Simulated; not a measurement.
With LDA (plane waves, PAW), CuCl in the zinc blende structure (F-43m) relaxes to a = 5.208 Å. Cu has 4 nearest neighbours from 2.26 Å (tetrahedral); Cl has 4 nearest neighbours from 2.26 Å (tetrahedral). Against the elements it lies at -0.39 eV/atom, with no fitted shifts.

It is gapped at this level: 0.63 eV (direct). The valence maximum lies at Γ and the conduction minimum at Γ. Electrons at the band edge weigh 0.20 mₑ (isotropic).

An equation-of-state fit gives a bulk modulus of 74.3 GPa. The relaxed-ion elastic constants in GPa are C11 = 83.7, C12 = 69.7, C44 = 18.1. The elastic constants imply a Debye temperature near 212 K. Perturbation theory gives ε∞ = 5.62. Letting the ions move raises it to ε0 = 7.35. Born charges are Cu +1.01, Cl -1.01 e. The phonon dispersion is stable (no imaginary branch). Without the LO–TO term the highest mode at Γ lies at 190 cm⁻¹.

Measured, for comparison: gap (eV) 3.39 [0 K or low temperature; 2 K; as given in arXiv:1206.3780] against 0.63; a (Å) 5.409 [0 K or low temperature; extrapolated to low temperature; as given in arXiv:1206.3780] against 5.208; B₀ (GPa) 38.1 [temperature not stated; as given in Abhijith M. Gopakumar, M. K. Gupta, R. Mittal et al., Physical Chemistry Chemical Physics (2017), arXiv:1612.07068] against 74.3. The calculation is for a static lattice.

The cell was relaxed with LDA under the symmetry of its start. No spin polarisation was allowed. The references are the lowest solids computed at this level, not always the standard phases (solids in place of the gases).

Potentials: the later of the program's two PAW sets.
